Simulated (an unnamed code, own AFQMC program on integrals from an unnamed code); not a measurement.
**SiNH (singlet): quantum Monte Carlo beside coupled cluster at distance Si1–N2 = 2.812 Å, cc-pVDZ**

Aim: compute SiNH (singlet) with auxiliary-field quantum Monte Carlo on the same integrals as coupled cluster, and set the energies side by side.

Method: cc-pVDZ, frozen cores; program: unnamed code, Gaussian basis, and an in-house AFQMC program on its integrals; all values are calculated.

The runs, in order: PBE (unrestricted); r2SCAN (unrestricted); PBE0 (unrestricted); B3LYP (unrestricted); wB97M-V (unrestricted); B2PLYP (unrestricted); CCSD(T) on RHF; CCSDT(Q) on RHF; Phaseless AFQMC, single-determinant trial on RHF; Free-projection AFQMC, first-order trial on RHF; Phaseless AFQMC, first-order trial on RHF; UHF; CCSD(T) on UHF; CCSDT(Q) on UHF; Phaseless AFQMC, CISD trial on UHF; Phaseless AFQMC, single-determinant trial on UHF; Free-projection AFQMC, first-order trial on UHF; Phaseless AFQMC, first-order trial on UHF; Phaseless AFQMC, CISD trial on UHF.

14 further runs of the same task are left out: 14 that didn't finish.

### 1 The geometry

The geometry derives from a PBE0/def2-TZVP stationary point (not a proven minimum). One bond is set to the value named and the two fragments are kept rigid.

3 atoms, charge 0, spin multiplicity 1.

Atoms are counted from 1 here; the program's logs count them from 0.

Bond lengths: Si1–H3 1.487 Å.

### 2 PBE (unrestricted)

Contents of in.yaml:

```yaml
crystal:
  periodic: [false, false, false]
  atoms:
    - {symbol: Si, position_ang: [0.000000, 0.000000, 0.441616]}
    - {symbol: N, position_ang: [0.000000, 0.000000, -2.370384]}
    - {symbol: H, position_ang: [0.000000, 0.000000, 1.928768]}
basis:
  gaussian: {orbitals: cc-pVDZ}
magnetization: {spin_polarized: true, initial_magnetization: 0}
hamiltonian: {xc: {name: PBE}}
output: {orbitals: {seedname: orbitals}}
```

Run with:

```
> dft run in.yaml --threads 1 --pin off --events-out ev --progress --plain --max-ram 1382MiB
```

Standard output (excerpt; [...] marks lines left out):

```text
Functional definition: PBE
  name "PBE"
  cite "Perdew, Burke & Ernzerhof, Phys. Rev. Lett. 77, 3865 (1996) doi:10.1103/PhysRevLett.77.3865"
  parent pbe
[...]
367 factors; integrals over basis functions are off by at most 1.1e-3 eV
[...]
mean field -9369.42569217 eV, -344.3200433626 hartree, gradient 1.9e-6 eV, S^2 1.862669; 27 other end points of the search recorded, 0 dependent functions left out
reference -9369.42571843 eV, -344.3200443276 hartree; 11, 11 occupied and 26, 26 virtual orbitals, 367 factors
Total energy: -9369.42571843 eV, -344.3200443276 hartree
```

Wall time 15 s (1 thread of Arm Neoverse N1, shared host).

From the report: ⟨S²⟩ of the determinant 1.863 (pure singlet: 0.00). The determinant is far from a pure spin state, so its energy mixes those of several spin states (harmless only where they are near-degenerate, as at dissociation).

### 3 r2SCAN (unrestricted)

Changes to in.yaml since step 2:

```diff
@@ -9,3 +9,2 @@
 magnetization: {spin_polarized: true, initial_magnetization: 0}
-hamiltonian: {xc: {name: PBE}}
-output: {orbitals: {seedname: orbitals}}
+hamiltonian: {xc: {name: r2SCAN}}
```

Same command.

Standard output (excerpt; [...] marks lines left out):

```text
Functional definition: r2SCAN
  name "r2SCAN"
  cite "Furness, Kaplan, Ning, Perdew & Sun, J. Phys. Chem. Lett. 11, 8208 (2020) doi:10.1021/acs.jpclett.0c02405"
  cite "Furness, Kaplan, Ning, Perdew & Sun, J. Phys. Chem. Lett. 11, 9248 (2020) doi:10.1021/acs.jpclett.0c03077"
  parent r2scan
[...]
367 factors; integrals over basis functions are off by at most 1.1e-3 eV
[...]
mean field -9374.01415561 eV, -344.4886662837 hartree, gradient 6.8e-6 eV, S^2 2.619809; 5 other end points of the search recorded, 0 dependent functions left out
reference -9374.01416434 eV, -344.4886666046 hartree; 11, 11 occupied and 26, 26 virtual orbitals, 367 factors
Total energy: -9374.01416434 eV, -344.4886666046 hartree
```

It took 16 s on 1 thread of Arm Neoverse N1, shared host.

From the report: ⟨S²⟩ of the determinant 2.620 (pure singlet: 0.00). The determinant is far from a pure spin state, so its energy mixes those of several spin states (harmless only where they are near-degenerate, as at dissociation).

### 4 PBE0 (unrestricted)

Changes to in.yaml since step 3:

```diff
@@ -9,2 +9,3 @@
 magnetization: {spin_polarized: true, initial_magnetization: 0}
-hamiltonian: {xc: {name: r2SCAN}}
+hamiltonian: {xc: {name: PBE0}}
+output: {orbitals: {seedname: orbitals}}
```

The command is unchanged.

Standard output (excerpt; [...] marks lines left out):

```text
Functional definition: PBE0
  name "PBE0"
  cite "Adamo & Barone, J. Chem. Phys. 110, 6158 (1999) doi:10.1063/1.478522"
  cite "Perdew, Burke & Ernzerhof, Phys. Rev. Lett. 77, 3865 (1996) doi:10.1103/PhysRevLett.77.3865"
  parent pbe
[...]
367 factors; integrals over basis functions are off by at most 1.1e-3 eV
[...]
mean field -9370.27768737 eV, -344.3513536085 hartree, gradient 5.4e-6 eV, S^2 1.972898; 16 other end points of the search recorded, 0 dependent functions left out
reference -9370.27770706 eV, -344.3513543321 hartree; 11, 11 occupied and 26, 26 virtual orbitals, 367 factors
Total energy: -9370.27770706 eV, -344.3513543321 hartree
```

Run time: 14 s. Hardware: 1 thread of Arm Neoverse N1, shared host.

From the report: ⟨S²⟩ of the determinant 1.973 (pure singlet: 0.00). The determinant is far from a pure spin state, so its energy mixes those of several spin states (harmless only where they are near-degenerate, as at dissociation).

### 5 B3LYP (unrestricted)

Changes to in.yaml since step 4:

```diff
@@ -9,3 +9,2 @@
 magnetization: {spin_polarized: true, initial_magnetization: 0}
-hamiltonian: {xc: {name: PBE0}}
-output: {orbitals: {seedname: orbitals}}
+hamiltonian: {xc: {name: B3LYP}}
```

Launched as before.

Standard output (excerpt; [...] marks lines left out):

```text
Functional definition: B3LYP
  name "B3LYP"
  cite "Stephens, Devlin, Chabalowski & Frisch, J. Phys. Chem. 98, 11623 (1994) doi:10.1021/j100096a001"
  cite "Becke, Phys. Rev. A 38, 3098 (1988) doi:10.1103/PhysRevA.38.3098"
  cite "Lee, Yang & Parr, Phys. Rev. B 37, 785 (1988) doi:10.1103/PhysRevB.37.785"
  cite "Vosko, Wilk & Nusair, Can. J. Phys. 58, 1200 (1980) doi:10.1139/p80-159"
[...]
367 factors; integrals over basis functions are off by at most 1.1e-3 eV
[...]
mean field -9375.96966467 eV, -344.5605299162 hartree, gradient 4.1e-6 eV, S^2 1.939758; 24 other end points of the search recorded, 0 dependent functions left out
reference -9375.96984413 eV, -344.5605365111 hartree; 11, 11 occupied and 26, 26 virtual orbitals, 367 factors
Total energy: -9375.96984413 eV, -344.5605365111 hartree
```

Wall time 21 s (1 thread of Arm Neoverse N1, shared host).

From the report: ⟨S²⟩ of the determinant 1.940 (pure singlet: 0.00). The determinant is far from a pure spin state, so its energy mixes those of several spin states (harmless only where they are near-degenerate, as at dissociation).

### 6 wB97M-V (unrestricted)

Changes to in.yaml since step 5:

```diff
@@ -9,2 +9,3 @@
 magnetization: {spin_polarized: true, initial_magnetization: 0}
-hamiltonian: {xc: {name: B3LYP}}
+hamiltonian: {xc: {name: wB97M-V}}
+output: {orbitals: {seedname: orbitals}}
```

Launched as before.

Standard output (excerpt; [...] marks lines left out):

```text
Functional definition: wB97M-V
  name "wB97M-V"
  cite "Mardirossian & Head-Gordon, J. Chem. Phys. 144, 214110 (2016) doi:10.1063/1.4952647"
  cite "Becke, J. Chem. Phys. 107, 8554 (1997) doi:10.1063/1.475007"
  cite "Vydrov & Van Voorhis, J. Chem. Phys. 133, 244103 (2010) doi:10.1063/1.3521275"
  # Of w^i u^j: cxij and so on, Table III.
[...]
  gx(w, u) = 1 - cx + cx01*u + cx10*w
[...]
367 factors; integrals over basis functions are off by at most 1.1e-3 eV
113 factors; integrals over basis functions are off by at most 1.6e-5 eV
[...]
mean field -9373.87447388 eV, -344.4835330749 hartree, gradient 3.8e-6 eV, S^2 1.960951; 13 other end points of the search recorded, 0 dependent functions left out
reference -9373.87450218 eV, -344.4835341148 hartree; 11, 11 occupied and 26, 26 virtual orbitals, 367 factors
Total energy: -9373.87450218 eV, -344.4835341148 hartree
```

It took 98 s on 1 thread of Arm Neoverse N1, shared host.

From the report: ⟨S²⟩ of the determinant 1.961 (pure singlet: 0.00). The determinant is far from a pure spin state, so its energy mixes those of several spin states (harmless only where they are near-degenerate, as at dissociation).

### 7 B2PLYP (unrestricted)

Changes to in.yaml since step 6:

```diff
@@ -9,3 +9,3 @@
 magnetization: {spin_polarized: true, initial_magnetization: 0}
-hamiltonian: {xc: {name: wB97M-V}}
-output: {orbitals: {seedname: orbitals}}
+hamiltonian: {xc: {name: B2PLYP}}
+correlation: {electrons: outside_noble_gas}
```

Launched as before.

Standard output (excerpt; [...] marks lines left out):

```text
Functional definition: B2PLYP
  name "B2PLYP"
  cite "Grimme, J. Chem. Phys. 124, 034108 (2006) doi:10.1063/1.2148954"
  cite "Becke, Phys. Rev. A 38, 3098 (1988) doi:10.1103/PhysRevA.38.3098"
  cite "Lee, Yang & Parr, Phys. Rev. B 37, 785 (1988) doi:10.1103/PhysRevB.37.785"
[...]
367 factors; integrals over basis functions are off by at most 1.1e-3 eV
[...]
mean field -9369.25250644 eV, -344.3136789043 hartree, gradient 2.8e-6 eV, S^2 1.993359; 16 other end points of the search recorded, 0 dependent functions left out
6 core orbitals not correlated: weight in the atoms' cores, before any rotation towards them, 1.000 or more for the frozen orbitals, at most 0.000 for the correlated occupied ones
reference -9369.25261964 eV, -344.3136830644 hartree; 5, 5 occupied and 26, 26 virtual orbitals, 367 factors
second order -4.69877864 eV of doubles, -0.00000000 eV of singles
Total energy: -9370.52128988 eV, -344.3603058355 hartree
```

Wall time 24 s (1 thread of Arm Neoverse N1, shared host).

From the report: ⟨S²⟩ of the determinant 1.993 (pure singlet: 0.00). The determinant is far from a pure spin state, so its energy mixes those of several spin states (harmless only where they are near-degenerate, as at dissociation).

### 8 CCSD(T) on RHF

Changes to in.yaml since step 7:

```diff
@@ -8,4 +8,3 @@
   gaussian: {orbitals: cc-pVDZ}
-magnetization: {spin_polarized: true, initial_magnetization: 0}
-hamiltonian: {xc: {name: B2PLYP}}
-correlation: {electrons: outside_noble_gas}
+magnetization: {spin_polarized: false}
+correlation: {method: ccsd_t, electrons: outside_noble_gas, hamiltonian_folder: ham}
```

The command is unchanged.

Standard output (excerpt; [...] marks lines left out):

```text
Functional definition: HF
  name "HF"
  cite "Fock, Z. Phys. 61, 126 (1930) doi:10.1007/BF01340294"
  parent pbe
[...]
367 factors; integrals over basis functions are off by at most 1.1e-3 eV
[...]
mean field -9348.70779584 eV, -343.5586747152 hartree, gradient 1.3e-6 eV, S^2 0.000000; 17 other end points of the search recorded, 0 dependent functions left out; unrestricted orbitals would lower it
[...]
second order -6.81992953 eV of doubles, -0.00000000 eV of singles
cycle   1  -6.71687844 eV  change    -1.3e0 eV  update   1.6e-1
[...]
cycle  31  -8.63662163 eV  change    5.0e-6 eV  update   8.6e-7
perturbative correction -1.32890914 eV, -0.0488365101 hartree
WARN: the results are in doubt because among natural orbitals full CI differs from the method by -0.742 eV
Total energy: -9358.67332660 eV, -343.9249012159 hartree
In doubt: among natural orbitals full CI differs from the method by -0.742 eV
```

Run time: 6.5 s. Hardware: 1 thread of Arm Neoverse N1, shared host.

From the report: correlation -9.9655 eV; T1 0.121; largest double amplitude 0.59. Mind the lines of doubt at the end of the log.

This run also writes the integrals to the folder ham.

### 9 CCSDT(Q) on RHF

Changes to in.yaml since step 8:

```diff
@@ -9,2 +9,2 @@
 magnetization: {spin_polarized: false}
-correlation: {method: ccsd_t, electrons: outside_noble_gas, hamiltonian_folder: ham}
+correlation: {method: ccsdt_q, electrons: outside_noble_gas}
```

Same command.

Standard output (excerpt; [...] marks lines left out):

```text
Functional definition: HF
  name "HF"
  cite "Fock, Z. Phys. 61, 126 (1930) doi:10.1007/BF01340294"
  parent pbe
[...]
659 factors; integrals over basis functions are off by at most 1.7e-7 eV
[...]
mean field -9348.70784108 eV, -343.5586763779 hartree, gradient 1.4e-6 eV, S^2 0.000000; 17 other end points of the search recorded, 0 dependent functions left out; unrestricted orbitals would lower it
[...]
second order -6.81996802 eV of doubles, -0.00000000 eV of singles
cycle   1  -6.71689510 eV  change    -1.3e0 eV  update   1.7e-1
[...]
cycle  86  -9.25391927 eV  change   -2.7e-9 eV  update   1.1e-7
perturbative correction -0.19936272 eV, -0.0073264447 hartree
WARN: the results are in doubt because among natural orbitals full CI differs from the method by -1.696 eV
Total energy: -9358.16112307 eV, -343.9060780833 hartree
In doubt: among natural orbitals full CI differs from the method by -1.696 eV
```

It took 24 s on 1 thread of Arm Neoverse N1, shared host.

From the report: correlation -9.4533 eV; T1 0.115; largest double amplitude 0.81. Mind the lines of doubt at the end of the log.

### 10 Phaseless AFQMC, single-determinant trial on RHF

It reads the integrals that the CCSD(T) run on this determinant wrote.

Run with:

```
> afqmc ham --method phaseless --trial hf --walkers 120 --populations 1 --least-time 40 --time-step 0.005 --steps-per-block 20 --equilibration-blocks 160 --max-blocks 600 --target-error 0.00228 --factor-cut 1e-05 --seed 9553 --taylor-order 6
```

Standard output:

```text
orbitals 31  electrons 5 5  factors 206 of 367
reference energy -343.55867472 Eh
CCSD correlation -0.31738854 Eh in 26 cycles, weight of the determinant in the CISD state 0.4969
energy of the start -343.558675 Eh
 block  time / (1/Eh)  mean weight  energy / Eh
     1     0.100  1.0000  -343.607375
     2     0.200  1.0016  -343.636508
     3     0.300  1.0019  -343.666032
     4     0.400  1.0022  -343.696537
     5     0.500  1.0009  -343.718958
     6     0.600  1.0020  -343.733868
     7     0.700  1.0028  -343.738080
     8     0.800  1.0021  -343.757145
     9     0.900  1.0007  -343.748843
    10     1.000  1.0014  -343.764282
    20     2.000  1.0010  -343.810849
    39     3.900  1.0009  -343.833979
    58     5.800  1.0012  -343.854203
    77     7.700  0.9989  -343.870944
    96     9.600  0.9995  -343.916771
   115    11.500  0.9983  -343.818857
   134    13.400  0.9975  -344.001338
   153    15.300  1.0007  -343.894633
   172    17.200  1.0002  -343.798081
   191    19.100  0.9976  -343.856707
   210    21.000  0.9977  -343.866744
   229    22.900  1.0023  -343.848345
   248    24.800  0.9991  -343.833355
   267    26.700  0.9981  -343.855144
   286    28.600  1.0030  -343.931716
   305    30.500  1.0007  -343.856872
   324    32.400  0.9998  -343.895894
   343    34.300  1.0001  -343.849859
   362    36.200  1.0008  -343.913971
   381    38.100  1.0003  -343.841343
   400    40.000  0.9993  -343.908827
   419    41.900  1.0003  -343.875574
   438    43.800  1.0002  -343.832899
   457    45.700  1.0026  -343.922911
   476    47.600  1.0009  -343.809490
   495    49.500  0.9995  -343.862021
   514    51.400  0.9959  -343.892375
   533    53.300  0.9977  -343.847786
   552    55.200  1.0008  -343.864938
   571    57.100  1.0017  -343.885780
   590    59.000  1.0008  -343.859642
   609    60.900  1.0023  -343.849294
   628    62.800  1.0006  -343.829263
   647    64.700  1.0019  -343.915518
   666    66.600  1.0025  -343.957026
   685    68.500  0.9992  -343.849145
   704    70.400  0.9995  -343.832476
   723    72.300  1.0002  -343.857368
   742    74.200  1.0001  -343.919444
blocks merged  error / Eh  count
     1  0.001618  600
     2  0.002098  300
     4  0.002692  150
     8  0.003290  75
    16  0.003488  37
    32  0.003901  18
    64  0.004330  9
energy -343.870399 +/- 0.003901 Eh
```

Energy -9357.1902 ± 0.1061 eV. Caveats: constraint bias not in the error; error above the target; large difference.

### 11 Free-projection AFQMC, first-order trial on RHF (settings varied)

It reads the integrals that the CCSD(T) run on this determinant wrote.

Run with:

```
> afqmc ham --method free --trial mp1 --walkers 20 --time-step 0.02 --max-blocks 60 --target-error 0.00152 --factor-cut 1e-05 --seed 2942 --times 0.0,0.5,1.0,2.0,3.0,4.0 --taylor-order 4
```

Standard output:

```text
orbitals 31  electrons 5 5  factors 206 of 367
reference energy -343.55867472 Eh
CCSD correlation -0.31738854 Eh in 26 cycles, weight of the determinant in the CISD state 0.4969
repeat  energy at the last time / Eh  error
    10  -343.854194  0.027054
    20  -343.904902  0.026162
    30  -343.911328  0.022155
    40  -343.917923  0.018398
    50  -343.928480  0.016347
    60  -343.923724  0.016348
time / (1/Eh)  energy / Eh  error  mean overlap
  0.00  -343.877769  0.002905  1.3039
  0.50  -343.889729  0.003810  1.3101
  1.00  -343.896573  0.004174  1.3505
  2.00  -343.896983  0.006306  1.4264
  3.00  -343.902255  0.015515  1.4520
  4.00  -343.923724  0.016348  1.5380
energy -343.923724 +/- 0.016348 Eh
```

Energy -9358.6413 ± 0.4448 eV. The run doesn't count as converged. Caveats: remainder of the start not in the error; error above the target; large difference.

### 12 Phaseless AFQMC, first-order trial on RHF (settings varied)

It reads the integrals that the CCSD(T) run on this determinant wrote.

Run with:

```
> afqmc ham --method phaseless --trial mp1 --walkers 80 --populations 1 --least-time 40 --time-step 0.005 --steps-per-block 25 --equilibration-blocks 48 --max-blocks 320 --target-error 0.00152 --factor-cut 1e-05 --seed 708 --taylor-order 6
```

Standard output:

```text
orbitals 31  electrons 5 5  factors 206 of 367
reference energy -343.55867472 Eh
CCSD correlation -0.31738854 Eh in 26 cycles, weight of the determinant in the CISD state 0.4969
energy of the start -343.809302 Eh
 block  time / (1/Eh)  mean weight  energy / Eh
     1     0.125  1.0001  -343.810911
     2     0.250  1.0006  -343.810843
     3     0.375  0.9998  -343.815922
     4     0.500  0.9994  -343.821131
     5     0.625  0.9998  -343.827602
     6     0.750  0.9983  -343.833022
     7     0.875  1.0010  -343.835432
     8     1.000  1.0025  -343.837013
     9     1.125  0.9987  -343.835838
    10     1.250  0.9997  -343.839661
    19     2.375  0.9991  -343.862893
    28     3.500  0.9997  -343.875791
    37     4.625  1.0000  -343.873925
    46     5.750  1.0012  -343.865306
    55     6.875  1.0001  -343.877258
    64     8.000  1.0026  -343.887118
    73     9.125  0.9990  -343.883266
    82    10.250  1.0002  -343.879559
    91    11.375  1.0002  -343.900298
   100    12.500  0.9992  -343.887844
   109    13.625  1.0026  -343.900766
   118    14.750  1.0000  -343.869443
   127    15.875  0.9985  -343.892928
   136    17.000  1.0011  -343.878835
   145    18.125  0.9967  -343.875182
   154    19.250  1.0003  -343.875248
   163    20.375  1.0065  -343.976433
   172    21.500  1.0043  -344.010870
   181    22.625  1.0004  -343.908863
   190    23.750  1.0004  -343.872413
   199    24.875  0.9985  -343.870599
   208    26.000  0.9996  -343.862977
   217    27.125  1.0006  -343.930059
   226    28.250  1.0007  -343.880732
   235    29.375  1.0007  -343.871897
   244    30.500  1.0047  -343.884986
   253    31.625  0.9999  -343.911362
   262    32.750  0.9875  -343.929278
   271    33.875  1.0000  -343.869659
   280    35.000  0.9938  -343.939866
   289    36.125  0.9986  -343.935562
   298    37.250  0.9979  -343.913377
   307    38.375  1.0020  -343.911168
   316    39.500  0.9988  -343.902184
   325    40.625  1.0035  -343.870561
   334    41.750  0.9985  -343.903911
   343    42.875  1.0004  -343.931195
   352    44.000  0.9991  -343.975705
   361    45.125  1.0007  -343.909012
blocks merged  error / Eh  count
     1  0.001782  320
     2  0.002245  160
     4  0.002880  80
     8  0.003773  40
    16  0.004754  20
    32  0.005772  10
energy -343.903680 +/- 0.004754 Eh
```

Energy -9358.0959 ± 0.1294 eV. The run doesn't count as converged. Caveats: constraint bias not in the error; error not settled; error above the target; large difference. The error still grows with block length (0.1027 to 0.1571 eV), so the bar may be too small.

### 13 UHF

Changes to in.yaml since step 9:

```diff
@@ -8,3 +8,4 @@
   gaussian: {orbitals: cc-pVDZ}
-magnetization: {spin_polarized: false}
-correlation: {method: ccsdt_q, electrons: outside_noble_gas}
+magnetization: {spin_polarized: true, initial_magnetization: 0}
+hamiltonian: {xc: hf}
+output: {orbitals: {seedname: orbitals}}
```

Run with:

```
> dft run in.yaml --threads 1 --pin off --events-out ev --progress --plain --max-ram 1382MiB
```

Standard output (excerpt; [...] marks lines left out):

```text
Functional definition: HF
  name "HF"
  cite "Fock, Z. Phys. 61, 126 (1930) doi:10.1007/BF01340294"
  parent pbe
[...]
367 factors; integrals over basis functions are off by at most 1.1e-3 eV
[...]
mean field -9354.94398460 eV, -343.7878504252 hartree, gradient 3.4e-6 eV, S^2 2.918062; 11 other end points of the search recorded, 0 dependent functions left out
reference -9354.94398460 eV, -343.7878504252 hartree; 11, 11 occupied and 26, 26 virtual orbitals, 367 factors
Total energy: -9354.94398460 eV, -343.7878504252 hartree
```

Wall time 2.1 s (1 thread of Arm Neoverse N1, shared host).

From the report: ⟨S²⟩ of the determinant 2.918 (pure singlet: 0.00). The determinant is far from a pure spin state, so its energy mixes those of several spin states (harmless only where they are near-degenerate, as at dissociation).

[end of part 1 of 2]
